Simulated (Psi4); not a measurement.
# C3H6 (propene): a chain of runs, part 2 of 2

Psi4 1.11.

**6. The doublet anion: a geometry optimisation at UPBE0/def2-TZVPD (density fitting) (run 5)**

File c3h6.xyz:

```xyz
9
C3H6
C     -1.129780     0.554399    -0.580543
C      0.157440     0.266220    -0.447250
C      0.745328    -0.543796     0.656636
H     -1.865700     0.203050     0.136695
H     -1.495444     1.150291    -1.408747
H      0.856838     0.641326    -1.192373
H      1.262306    -1.425365     0.264438
H      1.491046     0.033093     1.212838
H     -0.020913    -0.879665     1.357942
```

File c3h6.py:

```python
import psi4

psi4.set_memory(1600000000)
psi4.set_num_threads(1)
psi4.set_output_file('c3h6.out', False)

with open('c3h6.xyz') as f:
    atoms = ''.join(f.readlines()[2:])
mol = psi4.geometry('-1 2\n' + atoms + 'symmetry c1')

psi4.set_options({
    'reference': 'uks',
    'geom_maxiter': 50,
})

energy_value, wavefunction = psi4.optimize("pbe0/def2-TZVPD", molecule=mol, return_wfn=True)
print(f'total energy {energy_value:.8f} hartree = {energy_value * 27.211386:.5f} eV')
mol.save_xyz_file('final.xyz', False)
for k, v in sorted(psi4.core.scalar_variables().items()):
    print(f'{k:45s} {v:18.10f}')
```

On the command line:

```sh
$ python c3h6.py
```

c3h6.out:

```text
[...]
  Running in c1 symmetry.
[...]
  Nuclear repulsion =   70.982147957794666
[...]
  Multiplicity = 2
[...]
  Nalpha       = 13
  Nbeta        = 12
[...]
    Number of basis functions: 165
[...]
   @DF-UKS iter   1:  -117.02442504976842    1.12663e-01   6.71770e-03 DIIS/ADIIS
[...]
   @DF-UKS iter  10:  -117.74098224111238   -1.05587e-10   7.72496e-09 DIIS
[...]
   @S^2 Observed:                7.501807814E-01
[...]
  @DF-UKS Final Energy:  -117.74098224111238
   => Energetics <=
    Nuclear Repulsion Energy =             70.7742120632897525
    One-Electron Energy =                -300.6768843556149022
    Two-Electron Energy =                 126.1678033863436070
    DFT Exchange-Correlation Energy =     -14.0061133351308360
    Empirical Dispersion Energy =           0.0000000000000000
    VV10 Nonlocal Energy =                  0.0000000000000000
    Total Energy =                       -117.7409822411123770
[...]
 Multipole Moments:
 ------------------------------------------------------------------------------------
     Multipole            Electronic (a.u.)      Nuclear  (a.u.)        Total (a.u.)
 ------------------------------------------------------------------------------------
 L = 1.  Multiply by 2.5417464519 to convert [e a0] to [Debye]
 Dipole X            :         -1.2946861            0.6414877           -0.6531984
 Dipole Y            :          0.9158571           -0.6470569            0.2688002
 Dipole Z            :         -1.0964744            0.8404605           -0.2560138
 Magnitude           :                                                    0.7513087
[...]
  -Total Gradient:
     Atom            X                  Y                   Z
    ------   -----------------  -----------------  -----------------
       1        0.000114535666     0.000019582996    -0.000058727950
       2        0.000060517906    -0.000079366097     0.000109700476
       3       -0.000092289150     0.000037922556    -0.000035869692
       4       -0.000052159437     0.000014950862    -0.000011075675
       5       -0.000045576800    -0.000017791035     0.000039169463
       6       -0.000030592057     0.000033292323    -0.000045203504
       7        0.000012071441     0.000013882931     0.000014348599
       8        0.000006517626    -0.000021025148    -0.000008273341
       9        0.000019086373     0.000001341881    -0.000006460546
[...]
```

The script printed:

```text
Optimizer: Optimization complete!
total energy -117.74098224 hartree = -3203.89532 eV
CURRENT ENERGY                                   -117.7409822411
CURRENT REFERENCE ENERGY                         -117.7409822411
DD SOLVATION ENERGY                                 0.0000000000
DFT FUNCTIONAL TOTAL ENERGY                      -117.7409822411
DFT TOTAL ENERGY                                 -117.7409822411
DFT VV10 ENERGY                                     0.0000000000
DFT XC ENERGY                                     -14.0061133351
GRID ELECTRONS ALPHA                               13.0000102406
GRID ELECTRONS BETA                                11.9999896349
GRID ELECTRONS TOTAL                               24.9999998756
NUCLEAR REPULSION ENERGY                           70.7742120633
ONE-ELECTRON ENERGY                              -300.6768843556
OPTIMIZATION ITERATIONS                             5.0000000000
PCM POLARIZATION ENERGY                             0.0000000000
PE ENERGY                                           0.0000000000
SCF ITERATION ENERGY                             -117.7409822411
SCF ITERATIONS                                     10.0000000000
SCF TOTAL ENERGY                                 -117.7409822411
TWO-ELECTRON ENERGY                               126.1678033863
XC GRID RADIAL POINTS                              75.0000000000
XC GRID SPHERICAL POINTS                          302.0000000000
XC GRID TOTAL POINTS                           195615.0000000000
```

It took 1.9 min on 1 thread of Intel Xeon 6975P-C (Granite Rapids), shared host; peak memory 1.2 GiB.

Step by step:

| step | energy from the first frame kept (eV) | largest force (eV/Å) |
| --- | --- | --- |
| 0 | 0.0000 | 0.3758 |
| 1 | -0.0110 | 0.1732 |
| 2 | -0.0128 | 0.0276 |
| 3 | -0.0130 | 0.0169 |
| 4 | -0.0130 | 0.0076 |

After the run. Bond lengths: C1–C2 1.326 Å, C2–C3 1.486 Å, C1–H4 1.086 Å, C1–H5 1.090 Å, C2–H6 1.089 Å, C3–H7 1.102 Å, C3–H8 1.102 Å, C3–H9 1.093 Å. Some angles: C1–C2–C3 128.6°, C1–C2–H6 118.0°, C3–C2–H6 113.4°, C2–C1–H4 121.6°, C2–C1–H5 121.7°, C2–C3–H7 110.8°, C2–C3–H8 110.8°, C2–C3–H9 112.2°, H4–C1–H5 116.7°, H7–C3–H8 105.6°.

**7. Summary of results**

The summary covers parts 1 to 2.

| quantity | value |
| --- | --- |
| run 1, PBE0/def2-TZVPD: total energy at the end | -117.79684 Eh |
| run 1, PBE0/def2-TZVPD: dipole moment | 0.43 D |
| run 1, PBE0/def2-TZVPD: HOMO energy | -7.38 eV |
| run 1, PBE0/def2-TZVPD: LUMO energy | 0.38 eV |
| run 1, PBE0/def2-TZVPD: HOMO–LUMO gap | 7.75 eV |
| doublet cation, run 2: total energy | -117.43986 Eh |
| doublet cation, run 2: HOMO energy (highest over α and β) | -15.95 eV |
| doublet cation, run 2: LUMO energy (lowest over α and β) | -12.02 eV |
| doublet cation, run 2: ⟨S²⟩ | 0.753 |
| doublet cation, run 3: total energy at the end | -117.44915 Eh |
| doublet cation, run 3: HOMO energy (highest over α and β) | -15.32 eV |
| doublet cation, run 3: LUMO energy (lowest over α and β) | -11.46 eV |
| doublet cation, run 3: ⟨S²⟩ | 0.753 |
| doublet anion, run 4: total energy | -117.74050 Eh |
| doublet anion, run 4: HOMO energy (highest over α and β) | 2.55 eV |
| doublet anion, run 4: LUMO energy (lowest over α and β) | 3.67 eV |
| doublet anion, run 4: ⟨S²⟩ | 0.750 |
| doublet anion, run 5: total energy at the end | -117.74098 Eh |
| doublet anion, run 5: HOMO energy (highest over α and β) | 2.53 eV |
| doublet anion, run 5: LUMO energy (lowest over α and β) | 3.69 eV |
| doublet anion, run 5: ⟨S²⟩ | 0.750 |
| adiabatic electron affinity (to the doublet anion, no zero-point term) | -1.520 eV |
| adiabatic ionisation energy (to the doublet cation, no zero-point term) | 9.461 eV |

What this shows: The adiabatic electron affinity (to the doublet anion, no zero-point term) is −1.52 eV (−35 kcal/mol). A negative value puts this state of the anion above the relaxed parent: the electron is not bound at this level, and such a value depends on the basis. The adiabatic ionisation energy (to the doublet cation, no zero-point term) is 9.46 eV (218 kcal/mol). The optimisation (run 1, PBE0/def2-TZVPD) took 2 steps and changed the energy by -0.000 eV. At PBE0/def2-TZVPD: Experiment gives 0.36 D for the dipole moment (NIST CCCBDB), so the computed value is 0.07 D (19 %) too high. The optimisation (doublet cation, run 3) took 5 steps and changed the energy by -0.253 eV.
